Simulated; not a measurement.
In plane-wave PAW PBEsol, TiRu in the CsCl type structure (Pm-3m) relaxes to a = 3.046 Å. Its formation energy from the elements is -0.75 eV/atom, with no fitted shifts.

Electronic character: metallic (no gap). Gap from PBEsol with spin–orbit coupling: none (metallic).

An equation-of-state fit gives a bulk modulus of 2330 kbar. The relaxed-ion elastic constants in GPa are C11 = 447, C12 = 127, C44 = 92.7. The elastic constants imply a Debye temperature near 499 K. Bader charges are Ti +1.29, Ru -1.29 e.

Measured, for comparison: ΔH_f (eV/atom) -0.80 [room temperature; 298 K; as given in Amanda Wang, Ryan Kingsbury, Matthew McDermott et al., Scientific Reports (2021), doi:10.1038/s41598-021-94550-5] against -0.75. The calculation is for a static lattice.

The workflow started from an entry of the Crystallography Open Database (COD). Its standing as an ambient phase is unchecked. Symmetry was held in the PBEsol relaxation; its stability against distortions is not shown here. No spin polarisation was allowed. As this level gives no gap, shear constants depend on the k-mesh and smearing (Fermi–Dirac, 0.1 eV here). The references are the lowest solids computed at this level, not always the standard phases. Scalar-relativistic: spin–orbit coupling is off unless named, which matters more the heavier the elements.

Potentials: the later of the program's two PAW sets.
